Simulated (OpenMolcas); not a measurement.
# CHFO (formyl fluoride): HF/def2-TZVP

Aim: energy and gradient of CHFO (formyl fluoride). 

The calculation is run with OpenMolcas 26.06.

8 further runs of the same task are left out: 8 set aside as unsound or not needed.

**Measured values to compare with.**

From NIST CCCBDB, for the gas: dipole moment 2.02 D.

How close the calculation comes is told below.

### Step 1. Starting point

CHFO: 4 atoms, total charge 0, spin state singlet. As SMILES, `O=CF`. The coordinates come from a PBE0-D4/def2-TZVP relaxation.

Bond lengths: O1–C2 1.174 Å, C2–F3 1.336 Å, C2–H4 1.097 Å. Angles: O1–C2–F3 122.9°, O1–C2–H4 127.8°, F3–C2–H4 109.3°.

### Step 2. Energy and gradient at HF/def2-TZVP

job.inp

```
&gateway
baslib=$CurrDir
coord
4
angstrom
O       -0.889340       0.201180       0.827740
C       -0.046400       0.067520       0.021620
F        0.585200      -1.091810      -0.181820
H        0.350540       0.823120      -0.667550
basis=def2-TZVP
group=NoSym
&seward
&scf
thresholds=1e-07 0.0001 0.0001 0.001
prorbitals=0
&alaska
```

The basis set def2-TZVP is read from a file made from the Basis Set Exchange's data (not shown).

Run with:

```sh
export MOLCAS_MEM=1860
pymolcas job.inp > job.log
```

What it wrote:

```text
--- Start Module: gateway ---
[...]
--- Stop Module: gateway /rc=_RC_ALL_IS_WELL_ ---
[...]
      Basis functions           99
[...]
--- Start Module: scf ---
[...]
       Convergence after  10 Iterations
[...]
::    Total SCF energy                               -212.8435517716
[...]
      Total spin, S                                     0.0000000000
[...]
      Total electronic charge=   24.000000
      Total            charge=   -0.000000
[...]
      Dipole Moment (debye):
      Origin of the operator (angstrom)=   -0.0690   -0.3309    0.1952
                   X=  1.2498E+00               Y=  1.2079E+00               Z= -1.7270E+00           Total=  2.4502E+00
      Quadrupole Moment (debye*angstrom):
[...]
--- Stop Module: scf /rc=_RC_ALL_IS_WELL_ ---
[...]
--- Start Module: alaska ---
[...]
 *              Molecular gradients               *
 **************************************************
  Irreducible representation: a
 ------------------------------------------------------------------------------------------
                              X                       Y                       Z
 ------------------------------------------------------------------------------------------
  O1               -3.07154066265056E-02    5.98248380964117E-03    2.89528822365384E-02
  C2                1.29387823863558E-02    8.62009668214103E-03   -1.64087733886831E-02
  F3                1.31581730866266E-02   -2.14537240574995E-02   -5.25909980659112E-03
  H4                4.61845115348836E-03    6.85114356574523E-03   -7.28500904123219E-03
 ------------------------------------------------------------------------------------------
--- Stop Module: alaska /rc=_RC_ALL_IS_WELL_ ---
[...]
```

Run time: 9.9 s. Hardware: 1 thread of Arm Neoverse V1, shared host; peak memory 0.55 GiB.

### Step 3. Outcome

Level: HF/def2-TZVP.

| quantity | value |
| --- | --- |
| total energy | -212.84355 Eh |
| dipole moment | 2.45 D |
| HOMO energy | -13.96 eV |
| LUMO energy | 3.50 eV |
| HOMO–LUMO gap | 17.47 eV |
| largest force on an atom | 2.192 eV/Å |

In words: Mulliken charges run from -0.35 on O1 to +0.46 on C2; they depend strongly on the basis. The largest force is 2.19 eV/Å: the shape isn't a stationary point for this species at this level. The measured dipole moment is 2.02 D (NIST CCCBDB); the computed value is 0.43 D (21 %) too high.
